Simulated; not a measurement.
CdO:
```
CdO
1.0
    0.00000     2.31747     2.31747
    2.31747     0.00000     2.31747
    2.31747     2.31747     0.00000
Cd O
1 1
Cartesian
  0.00000   0.00000   0.00000
  2.31747   2.31747   2.31747
```

Relaxed with LDA. Special points in fractions of this cell's reciprocal vectors: Γ (0.000, 0.000, 0.000); X (0.500, 0.000, 0.500); U (0.625, 0.250, 0.625); K (0.375, 0.375, 0.750); L (0.500, 0.500, 0.500); W (0.500, 0.250, 0.750).

### Question
List the band energies nearest the Fermi level at these points for plane-wave PAW LDA.

### Answer
In eV from the Fermi level; about four levels below and three above (degenerate sets whole), none deeper than 8.9 eV; … stands for higher levels left out; points with the same levels are listed once.

| k | below | above |
|---|---|---|
| Γ | -1.62 -1.62 -1.62 -0.48 | … |
| X | -5.62 -4.78 -2.65 -2.65 | 3.77 … |
| U | -5.99 -3.70 -3.13 -1.44 | 5.37 … |
| L | -6.17 -6.17 -3.99 -0.05 -0.05 | 4.24 … |
| W | -5.75 -3.29 -3.29 -2.06 | 5.99 … |

Space group Fm-3m (rock salt). Symmetry was held in the LDA relaxation. The measured gap is 0.84 eV (lower of two indirect gaps; 0 K or low temperature; 100 K; as given in E. Menéndez-Proupin, G. Gutiérrez, E. Palmero et al., Physical Review B (2004), arXiv:cond-mat/0405700), which this level misses. Scalar-relativistic: spin–orbit coupling is off unless named, which matters more the heavier the elements.

Potentials: the earlier of the program's two PAW sets. The files were generated under PBE; for other functionals the program regenerates the frozen cores, and for LDA and PBEsol the local potential too.
